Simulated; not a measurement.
# PH4+ (singlet): correlated methods under varied settings at distance P1–H3 = 1.513 Å, part 2 of 2

Gaussian basis; the settings change from run to run. Earlier steps stand in the parts before.

## (10) MRCISD+Q(relaxed)(2,3)/6-31G

in.yaml reads:

```yaml
crystal:
  periodic: [false, false, false]
  atoms:
    - {symbol: P, position_ang: [0.001873, 0.001862, -0.001868]}
    - {symbol: H, position_ang: [0.809047, 0.812145, 0.806632]}
    - {symbol: H, position_ang: [-0.874171, -0.868993, 0.871817]}
    - {symbol: H, position_ang: [-0.804449, 0.808881, -0.814473]}
    - {symbol: H, position_ang: [0.812002, -0.809262, -0.806561]}
basis:
  gaussian: {orbitals: 6-31G}
total_charge: 1
correlation: {method: fic_mrcisd_q_relaxed, electrons: outside_noble_gas, active_space: {window: {electrons: 2, orbitals: 3}, states: [{multiplicity: 1, weights: [1, 1]}]}}
accuracy: high
scf: {lower_state_search: off}
```

Command:

```sh
$ dft run in.yaml --threads 1 --pin off --events-out ev --progress --plain --max-ram 2393MiB
```

The program printed:

```text
Functional definition: HF
  name "HF"
  cite "Fock, Z. Phys. 61, 126 (1930) doi:10.1007/BF01340294"
  parent pbe
  exchange = exact_x
  correlation = 0
these checks for a lower state are left out or cut short: stability, starts, cluster_reference, orbital_swaps, neighbouring_geometries, increment
477 factors; integrals over basis functions are off by at most 3.5e-9 eV
mean field evaluation 1: about -9324.7121 eV, gradient 9.7e0 eV
mean field evaluation 2: about -9324.7137 eV, gradient 9.7e0 eV
mean field evaluation 4: about -9325.1120 eV, gradient 4.8e-1 eV
mean field evaluation 8: about -9325.1134 eV, gradient 8.7e-8 eV
mean field -9325.11344227 eV, -342.6915982147 hartree, gradient 9.8e-9 eV, S^2 0.000000; 0 other end points of the search recorded, 0 dependent functions left out
reference -9325.11344227 eV, -342.6915982147 hartree; 9, 9 occupied and 12, 12 virtual orbitals, 477 factors
state -9325.48246167 eV, -342.7051594273 hartree
state -9312.58828903 eV, -342.2313073227 hartree
contracted CI cycle   1: correlation 0.00000000 eV, 0.0000000000 hartree, residual 1.01e1 eV
contracted CI cycle   2: correlation -2.02581855 eV, -0.0744474585 hartree, residual 2.03e0 eV
contracted CI cycle   3: correlation -2.10846636 eV, -0.0774847096 hartree, residual 6.87e-1 eV
contracted CI cycle   4: correlation -2.11601105 eV, -0.0777619718 hartree, residual 2.17e-1 eV
contracted CI cycle   5: correlation -2.11682300 eV, -0.0777918104 hartree, residual 7.28e-2 eV
contracted CI cycle   6: correlation -2.11693355 eV, -0.0777958730 hartree, residual 2.75e-2 eV
contracted CI cycle   7: correlation -2.11694884 eV, -0.0777964350 hartree, residual 7.42e-3 eV
contracted CI cycle   8: correlation -2.11694985 eV, -0.0777964721 hartree, residual 2.22e-3 eV
contracted CI cycle   9: correlation -2.11694994 eV, -0.0777964755 hartree, residual 6.51e-4 eV
contracted CI cycle  10: correlation -2.11694995 eV, -0.0777964758 hartree, residual 1.88e-4 eV
contracted CI cycle  11: correlation -2.11694995 eV, -0.0777964758 hartree, residual 5.54e-5 eV
contracted CI cycle  12: correlation -2.11694995 eV, -0.0777964759 hartree, residual 1.79e-5 eV
state -9325.48246167 eV, -342.7051594273 hartree; corrected -9327.70800667 eV, -342.7869466977 hartree
contracted CI cycle   1: correlation 0.00000000 eV, 0.0000000000 hartree, residual 1.02e1 eV
contracted CI cycle   2: correlation -2.31483384 eV, -0.0850685745 hartree, residual 2.38e0 eV
contracted CI cycle   3: correlation -2.47478064 eV, -0.0909465109 hartree, residual 1.02e0 eV
contracted CI cycle   4: correlation -2.50700761 eV, -0.0921308302 hartree, residual 5.48e-1 eV
contracted CI cycle   5: correlation -2.51980245 eV, -0.0926010319 hartree, residual 3.41e-1 eV
contracted CI cycle   6: correlation -2.52528555 eV, -0.0928025323 hartree, residual 2.61e-1 eV
contracted CI cycle   7: correlation -2.52881103 eV, -0.0929320914 hartree, residual 2.14e-1 eV
contracted CI cycle   8: correlation -2.53038616 eV, -0.0929899764 hartree, residual 1.12e-1 eV
contracted CI cycle   9: correlation -2.53070940 eV, -0.0930018551 hartree, residual 4.60e-2 eV
contracted CI cycle  10: correlation -2.53078836 eV, -0.0930047568 hartree, residual 2.49e-2 eV
contracted CI cycle  11: correlation -2.53081884 eV, -0.0930058770 hartree, residual 1.87e-2 eV
contracted CI cycle  12: correlation -2.53083520 eV, -0.0930064782 hartree, residual 1.20e-2 eV
contracted CI cycle  13: correlation -2.53084088 eV, -0.0930066870 hartree, residual 6.22e-3 eV
contracted CI cycle  14: correlation -2.53084251 eV, -0.0930067468 hartree, residual 3.19e-3 eV
contracted CI cycle  15: correlation -2.53084285 eV, -0.0930067592 hartree, residual 1.51e-3 eV
contracted CI cycle  16: correlation -2.53084291 eV, -0.0930067615 hartree, residual 8.66e-4 eV
contracted CI cycle  17: correlation -2.53084293 eV, -0.0930067623 hartree, residual 3.96e-4 eV
contracted CI cycle  18: correlation -2.53084294 eV, -0.0930067624 hartree, residual 1.56e-4 eV
contracted CI cycle  19: correlation -2.53084294 eV, -0.0930067624 hartree, residual 5.12e-5 eV
contracted CI cycle  20: correlation -2.53084294 eV, -0.0930067624 hartree, residual 1.62e-5 eV
contracted CI cycle  21: correlation -2.53084294 eV, -0.0930067624 hartree, residual 8.19e-6 eV
contracted CI cycle  22: correlation -2.53084294 eV, -0.0930067624 hartree, residual 6.98e-6 eV
contracted CI cycle  23: correlation -2.53084294 eV, -0.0930067624 hartree, residual 6.04e-6 eV
contracted CI cycle  24: correlation -2.53084294 eV, -0.0930067624 hartree, residual 2.81e-6 eV
contracted CI cycle  25: correlation -2.53084294 eV, -0.0930067624 hartree, residual 9.12e-7 eV
contracted CI cycle  26: correlation -2.53084294 eV, -0.0930067624 hartree, residual 3.10e-7 eV
contracted CI cycle  27: correlation -2.53084294 eV, -0.0930067624 hartree, residual 1.13e-7 eV
state -9312.58828903 eV, -342.2313073227 hartree; corrected -9315.45642983 eV, -342.3367095530 hartree
Total energy: -9321.58221825 eV, -342.5618281253 hartree
Checks for a lower state left out: stability, starts, cluster_reference, orbital_swaps, neighbouring_geometries, increment
```

Wall time 0.72 s (1 thread of Arm Neoverse V1, shared host).

From the report: 9 determinants; active occupations (of the averaged states) 1.48, 0.50, 0.02.

## (11) The runs in one table

Where basis and cores are those of an earlier FCI/6-31G run (-9327.6927 eV), and the state is the same kind, the miss against it is given.

```csv
level,correlated,functions,energy (eV),from FCI (meV),time
MP2 on UHF/def2-mTZVP,all,34,-9331.0450,,0.3 s
"CASSCF(2,7)/6-31G",,21,-9325.6755,2017.3,0.72 s
"MRCISD+Q(relaxed)(6,6)/6-31G",outside noble gas,21,-9327.6982,-5.4,0.7 s
BCCD(T) on UHF/6-31G,valence,21,-9327.6852,7.5,0.43 s
CCSD(T) on RHF/6-31G,outside noble gas,21,-9327.6851,7.7,0.18 s
CCSD(T)/6-31G (on B3LYP orbitals),valence,21,-9327.6389,53.9,1.2 s
"CASCI(6,4)/6-31G (lowest root of an average)",,21,-9325.2941,,0.18 s
HF/aug-cc-pVDZ,,63,-9327.5775,,0.24 s
"MRCISD+Q(relaxed)(2,3)/6-31G (mean of several states)",outside noble gas,21,-9321.5822,,0.72 s
```

## (12) Summary of results

This closing draws on all 2 parts.

| quantity | value |
| --- | --- |
| runs | 9 |
| quickest | CCSD(T) on RHF/6-31G, 0.18 s |
| slowest | CCSD(T)/6-31G (on B3LYP orbitals), 1.2 s |

Total energies in different bases, with other cores or another treatment of relativity can't be set against each other. CCSD(T)/6-31G (on B3LYP orbitals) took 7 times as long as CCSD(T) on RHF/6-31G; the jobs differ in more than the method. Among the correlated runs with a miss given, it spans -5 to +54 meV. Hartree-Fock, CASSCF and CASCI lack dynamic correlation by design. Cores frozen from Kohn-Sham orbitals shift the total energy.
